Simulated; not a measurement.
Zinc-blende HgS (metastable phase), treated with r²SCAN (plane waves, PAW).

Run with plane-wave cutoff 560 eV, 10×10×10 k mesh, Fermi–Dirac smearing 0.01 eV, scalar-relativistic PAW data made under PBE.

Results at a series of volumes:

```
V (Å³/atom)  E − E_lowest (meV/atom)
-----------  -----------------------
24.482                         19.32
25.002                          8.24
25.523                          1.98
26.044                          0.00
26.565                          1.83
27.086                          7.05
27.607                         15.29
```

Q: Fit the third-order Birch–Murnaghan equation and give B0 and B′.

A: V0 = 26.044 Å³/atom, B0 = 58.5 GPa, B′ = 4.8 (fit to the energies at full precision).

Measured, for comparison: equilibrium volume per atom 24.91 Å³/atom (295 K, no zero-point or thermal correction; as tabulated in Cardona et al. (2009), arXiv:0908.2634). Computed (rounded) less measured: equilibrium volume per atom +4.5 %.

Spin–orbit coupling is not included; it can open a gap where bands touch, and shift volumes and moduli.

The computed numbers hold no vibrational or temperature effects.

It cost very roughly 80 core-seconds of CPU time.

The program is an electronic-structure code.
